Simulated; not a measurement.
# BH3Cl (doublet): trial inputs and their diagnosis at distance Cl1–H2 along a hydrogen transfer = 1.189 Å

2 inputs are run for BH3Cl (doublet) as typed; the log has to tell whether the result can be used and what must change.

The runs use an electronic-structure code, Gaussian basis; the settings change from run to run.

## (1) The system

The geometry derives from fragments relaxed apart (PBE0/def2-TZVP) and kept rigid, so it is no stationary point. A hydrogen atom is moved between rigid fragments.

5 atoms, charge 0, spin multiplicity 2.

Atoms are counted from 1 here; the program's logs count them from 0.

Bond lengths: Cl1–H2 1.189 Å, B3–H4 1.191 Å, B3–H5 1.191 Å. Angles: H4–B3–H5 129.4°.

## (2) Try 1

in.yaml reads:

```yaml
crystal:
  periodic: [false, false, false]
  atoms:
    - {symbol: Cl, position_ang: [-0.852415, 0.000000, 0.000000]}
    - {symbol: H, position_ang: [0.336585, 0.000000, 0.000000]}
    - {symbol: B, position_ang: [2.249585, 0.000000, 0.000000]}
    - {symbol: H, position_ang: [2.758659, 0.000000, 1.077008]}
    - {symbol: H, position_ang: [2.758659, 0.000000, -1.077008]}
basis:
  gaussian: {orbitals: cc-pVDZ}
magnetization: {spin_polarized: false, initial_magnetization: 1}
correlation: {method: sc_nevpt2, electrons: outside_noble_gas, active_space: {window: {electrons: 1, orbitals: 4}}}
nroots: 3
output: {forces: true}
```

Run with:

```console
$ dft run in.yaml --threads 1 --pin off --events-out ev --progress --plain --max-ram 2393MiB
```

Output:

```text
Error: YAML parse error: error: line 13 column 1: unknown field `nroots`, expected one of crystal, accuracy, basis, kpoints, hamiltonian, magnetization, projection, total_charge, correlation, batch, efield, external_charges, scf, relax, neb, saddle, md, ramp, phonons, dielectric, real_time, elastic, magnetic_configurations, gw, evaluate, workflow, output, checkpoint, execution
  --> <input>:13:1
   |
11 | magnetization: {spin_polarized: false, initial_magnetization: 1}
12 | correlation: {method: sc_nevpt2, electrons: outside_noble_gas, ac…
13 | nroots: 3
   | ^ unknown field `nroots`, expected one of crystal, accuracy, basis, kpoints, hamiltonian, magnetization, projection, total_charge, correlation, batch, efield, external_charges, scf, relax, neb, saddle, md, ramp, phonons, dielectric, real_time, elastic, magnetic_configurations, gw, evaluate, workflow, output, checkpoint, execution
14 | output: {forces: true}
   |
```

Wall time 0.03 s (1 thread of Intel Xeon Platinum 8375C at 2.90GHz, shared host).

**Diagnosis.** The run was refused. The input holds a key that the program doesn't read here. Cure: remove it or spell it as the reference does.

## (3) Try 2

in.yaml reads:

```yaml
crystal:
  periodic: [false, false, false]
  atoms:
    - {symbol: Cl, position_ang: [-0.852415, 0.000000, 0.000000]}
    - {symbol: H, position_ang: [0.336585, 0.000000, 0.000000]}
    - {symbol: B, position_ang: [2.249585, 0.000000, 0.000000]}
    - {symbol: H, position_ang: [2.758659, 0.000000, 1.077008]}
    - {symbol: H, position_ang: [2.758659, 0.000000, -1.077008]}
basis:
  gaussian: {orbitals: cc-pVDZ}
magnetization: {spin_polarized: false, initial_magnetization: 1}
correlation: {method: fic_mrcisd_q, electrons: valence, active_space: {window: {electrons: 3, orbitals: 3}, states: [{multiplicity: 2, irrep: T2g, weights: [1]}]}}
```

Same command.

Output:

```text
Functional definition: HF
  name "HF"
  cite "Fock, Z. Phys. 61, 126 (1930) doi:10.1007/BF01340294"
  parent pbe
  exchange = exact_x
  correlation = 0
the irreps are read with x along [0.000, 1.000, 0.000], y along [0.000, 0.000, 1.000] and z along [1.000, 0.000, 0.000] of the geometry given
864 factors; integrals over basis functions are off by at most 2.4e-7 eV
mean field evaluation 1: about -13218.7732 eV, gradient 1.4e1 eV
mean field evaluation 2: about -13218.7930 eV, gradient 1.4e1 eV
mean field evaluation 4: about -13219.9402 eV, gradient 1.4e0 eV
mean field evaluation 8: about -13219.9605 eV, gradient 2.0e-3 eV
mean field evaluation 16: about -13219.1471 eV, gradient 3.8e0 eV
mean field -13219.96052396 eV, -485.8245884446 hartree, gradient 2.1e-6 eV, S^2 0.750000; 2 other end points of the search recorded, 0 dependent functions left out
reference -13219.96052396 eV, -485.8245884446 hartree; 13, 12 occupied and 34, 35 virtual orbitals, 864 factors
Error: the irrep T2g is not accepted for these orbitals, which take A1, B1, B2, A2, or 1 to 4
```

It took 0.66 s on 1 thread of Intel Xeon Platinum 8375C at 2.90GHz, shared host.

**Diagnosis.** The run stopped with an error. The symmetry label isn't in the molecule's group. Fix: name an irrep that the log lists.

## (4) Summary

```csv
try,level,ended,cause,time
1,"NEVPT2(1,4)/cc-pVDZ",refused,the input holds a key that the program doesn't read here,0.03 s
2,"MRCISD+Q(3,3)/cc-pVDZ",stopped by an error,the symmetry label isn't in the molecule's group,0.66 s
```

1 refused, 1 stopped by an error.
